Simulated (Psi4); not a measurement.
# C2H3F (SMILES C=CF): BHLYP/def2-TZVP

Aim: the vertical ionisation energy of C2H3F at BHLYP/def2-TZVP, from 2 runs. 

The results are computed with Psi4 1.11.

1 further run of the same task is left out (set aside as unsound or not needed).

**Measured values to compare with.**

NIST CCCBDB quotes, for the gas: dipole moment 1.43 D.

The runs below are set against these values where they give the same quantity.

## Step 1: The structure to begin with

The species is C2H3F (6 atoms), meant as a singlet with charge 0. SMILES: `C=CF`. The shape is that of a PBE0-D4/def2-TZVP optimisation.

Bond lengths: C1–C2 1.316 Å, C2–F3 1.336 Å, C1–H4 1.082 Å, C1–H5 1.081 Å, C2–H6 1.084 Å. Angles: C1–C2–F3 122.3°, C1–C2–H6 125.7°, F3–C2–H6 112.0°, C2–C1–H4 121.6°, C2–C1–H5 119.2°, H4–C1–H5 119.2°.

## Step 2: Energy and gradient at BHLYP/def2-TZVP

job.py

```python
import psi4

psi4.set_memory('1600 MB')
psi4.set_num_threads(1)
psi4.core.set_output_file('run.log', False)

m = psi4.geometry("""
C
C 1 1.316471
F 2 1.336209 1 122.33772
H 1 1.082293 2 121.56065 3 0.00027
H 1 1.080935 4 119.1985 2 -179.996
H 2 1.084335 1 125.68503 5 0.00785
units angstrom
symmetry c1
no_reorient
no_com
""")

psi4.set_options({
    'reference': 'rks',
    'puream': True,
    'e_convergence': 1e-09,
    'd_convergence': 1e-08,
    'scf_type': 'pk',
    'dft_radial_points': 99,
    'dft_spherical_points': 590,
})

e, wfn = psi4.gradient('bhhlyp/def2-TZVP', molecule=m, return_wfn=True)
print('gradient / Eh bohr^-1')
print(e.np.round(6))
print(f'energy = {wfn.energy():.10f} Eh')
```

Command:

```
$ python job.py
```

run.log:

```text
[...]
  Running in c1 symmetry.
[...]
  Nuclear repulsion =   67.793301165398759
[...]
  Multiplicity = 1
[...]
  Nalpha       = 12
  Nbeta        = 12
[...]
    Number of basis functions: 111
[...]
   @RKS iter   1:  -177.67273596381000   -4.64625e-01   4.89278e-03 ADIIS/DIIS
[...]
   @RKS iter  11:  -177.81289469912696   -1.93268e-12   1.93417e-09 DIIS
[...]
    Orbital Energies [Eh]
    ---------------------
    Doubly Occupied:
       1A    -25.317239     2A    -10.674495     3A    -10.586664
       4A     -1.389290     5A     -0.890035     6A     -0.707559
       7A     -0.620993     8A     -0.572811     9A     -0.561164
      10A     -0.487680    11A     -0.459030    12A     -0.325591
[...]
  @RKS Final Energy:  -177.81289469912696
   => Energetics <=
    Nuclear Repulsion Energy =             67.7933011653987592
    One-Electron Energy =                -377.6788509383623591
    Two-Electron Energy =                 143.6745929810413429
    DFT Exchange-Correlation Energy =     -11.6019379072046931
    Empirical Dispersion Energy =           0.0000000000000000
    VV10 Nonlocal Energy =                  0.0000000000000000
    Total Energy =                       -177.8128946991269572
[...]
 Multipole Moments:
 ------------------------------------------------------------------------------------
     Multipole            Electronic (a.u.)      Nuclear  (a.u.)        Total (a.u.)
 ------------------------------------------------------------------------------------
 L = 1.  Multiply by 2.5417464519 to convert [e a0] to [Debye]
 Dipole X            :          0.0001390           -0.0002186           -0.0000795
 Dipole Y            :         -2.2331775            2.7445386            0.5113611
 Dipole Z            :          3.0819503           -3.3588691           -0.2769188
 Magnitude           :                                                    0.5815275
[...]
  -Total Gradient:
     Atom            X                  Y                   Z
    ------   -----------------  -----------------  -----------------
       1        0.000001411331     0.000274465528    -0.006174286248
       2        0.000016345791    -0.001702724864     0.004799134044
       3       -0.000003589106    -0.004813179423     0.003561493496
       4       -0.000003936892    -0.005253077497    -0.003327295292
       5       -0.000001187620     0.005452721654    -0.003024040985
       6       -0.000009036798     0.006048537739     0.004159683475
[...]
```

The script printed:

```text
gradient / Eh bohr^-1
[[ 1.000e-06  2.740e-04 -6.174e-03]
 [ 1.600e-05 -1.703e-03  4.799e-03]
 [-4.000e-06 -4.813e-03  3.561e-03]
 [-4.000e-06 -5.253e-03 -3.327e-03]
 [-1.000e-06  5.453e-03 -3.024e-03]
 [-9.000e-06  6.049e-03  4.160e-03]]
energy = -177.8128946991 Eh
```

Wall time 67 s (1 thread of Intel Xeon Platinum 8259CL at 2.50GHz (Skylake/Cascade Lake), shared host); peak memory 0.62 GiB.

## Step 3: The doublet cation, same level

c2h3f.py

```python
import psi4

psi4.set_memory(1600000000)
psi4.set_num_threads(1)
psi4.core.set_output_file('run.log', False)

mol = psi4.geometry("""
1 2
C     -0.536200     0.076400    -0.442800
C      0.490000    -0.016300     0.376600
F      0.966200    -1.192400     0.795500
H     -1.043900    -0.803300    -0.816600
H     -0.880200     1.054100    -0.749700
H      1.046100     0.817400     0.790700
symmetry c1
no_reorient
no_com
""")

psi4.set_options({
    'basis': 'def2-TZVP',
    'reference': 'uks',
    'puream': True,
    'e_convergence': 1e-09,
    'd_convergence': 1e-08,
    'scf_type': 'pk',
    'dft_radial_points': 99,
    'dft_spherical_points': 590,
    'maxiter': 100,
})

result = psi4.gradient("bhhlyp")
print('gradient / Eh bohr^-1')
print(result.np.round(6))
```

Command:

```
$ python c2h3f.py
```

run.log:

```text
[...]
  Running in c1 symmetry.
[...]
  Nuclear repulsion =   67.793297819280994
[...]
  Multiplicity = 2
[...]
  Nalpha       = 12
  Nbeta        = 11
[...]
    Number of basis functions: 111
[...]
   @UKS iter   1:  -177.39085972012640   -1.82749e-01   2.68951e-03 DIIS/ADIIS
[...]
   @UKS iter  13:  -177.43555186080280   -3.32534e-12   3.45302e-09 DIIS
[...]
   @S^2 Observed:                7.534208128E-01
[...]
    Orbital Energies [Eh]
    ---------------------
    Alpha Occupied:
       1A    -25.628453     2A    -11.024685     3A    -10.939877
       4A     -1.689365     5A     -1.243468     6A     -1.009661
       7A     -0.922614     8A     -0.884222     9A     -0.868157
      10A     -0.790428    11A     -0.758047    12A     -0.679250
    Alpha Virtual:
      13A     -0.268216    14A     -0.131021    15A     -0.113054
      16A     -0.096507    17A     -0.056949    18A     -0.012895
      19A     -0.001381    20A      0.002762    21A      0.089116
      22A      0.093038    23A      0.102021    24A      0.139995
      25A      0.214019    26A      0.236389    27A      0.260199
[...]
  @UKS Final Energy:  -177.43555186080280
   => Energetics <=
    Nuclear Repulsion Energy =             67.7932978192809941
    One-Electron Energy =                -370.2107457542446127
    Two-Electron Energy =                 136.4074519894047626
    DFT Exchange-Correlation Energy =     -11.4255559152439723
    Empirical Dispersion Energy =           0.0000000000000000
    VV10 Nonlocal Energy =                  0.0000000000000000
    Total Energy =                       -177.4355518608028035
[...]
 Multipole Moments:
 ------------------------------------------------------------------------------------
     Multipole            Electronic (a.u.)      Nuclear  (a.u.)        Total (a.u.)
 ------------------------------------------------------------------------------------
 L = 1.  Multiply by 2.5417464519 to convert [e a0] to [Debye]
 Dipole X            :        -14.4166453           14.2496688           -0.1669765
 Dipole Y            :         18.0033328          -17.5797442            0.4235886
 Dipole Z            :        -11.4863020           11.3132234           -0.1730786
 Magnitude           :                                                    0.4870982
[...]
  -Total Gradient:
     Atom            X                  Y                   Z
    ------   -----------------  -----------------  -----------------
       1        0.065970760001     0.003025868748     0.052370757928
       2       -0.097685833126     0.052575027684    -0.079515869991
       3        0.031477312440    -0.058662393938     0.027045680482
       4       -0.000798147870    -0.001591054438    -0.000578072024
       5       -0.000500224562     0.001831014576    -0.000457765421
       6        0.001532412744     0.002828665028     0.001132057831
[...]
```

On the terminal:

```text
gradient / Eh bohr^-1
[[ 0.065971  0.003026  0.052371]
 [-0.097686  0.052575 -0.079516]
 [ 0.031477 -0.058662  0.027046]
 [-0.000798 -0.001591 -0.000578]
 [-0.0005    0.001831 -0.000458]
 [ 0.001532  0.002829  0.001132]]
```

Wall time 1.7 min (1 thread of Intel Xeon Platinum 8259CL at 2.50GHz (Skylake/Cascade Lake), shared host); peak memory 0.62 GiB.

## Step 4: Results

At BHLYP/def2-TZVP:

```
                                          quantity          value
                       singlet C2H3F: total energy  -177.81289 Eh
                      singlet C2H3F: dipole moment         1.48 D
                        singlet C2H3F: HOMO energy       -8.86 eV
                        singlet C2H3F: LUMO energy        1.36 eV
                      singlet C2H3F: HOMO–LUMO gap       10.22 eV
           singlet C2H3F: largest force on an atom     0.377 eV/Å
                      doublet cation: total energy  -177.43555 Eh
doublet cation: HOMO energy (highest over α and β)      -18.48 eV
 doublet cation: LUMO energy (lowest over α and β)      -11.73 eV
                              doublet cation: ⟨S²⟩          0.753
          doublet cation: largest force on an atom     7.019 eV/Å
vertical ionisation energy (to the doublet cation)      10.268 eV
```

**Reading.** Removing an electron at fixed nuclei costs 10.27 eV (991 kJ/mol). The largest force (singlet C2H3F) is 0.38 eV/Å: the shape isn't a stationary point for this species at this level. −ε(HOMO) before ionisation, 8.86 eV, is 1.41 eV below this ionisation energy. At BHLYP/def2-TZVP: The measured dipole moment is 1.43 D (NIST CCCBDB); the computed value is 0.05 D (3 %) too high.
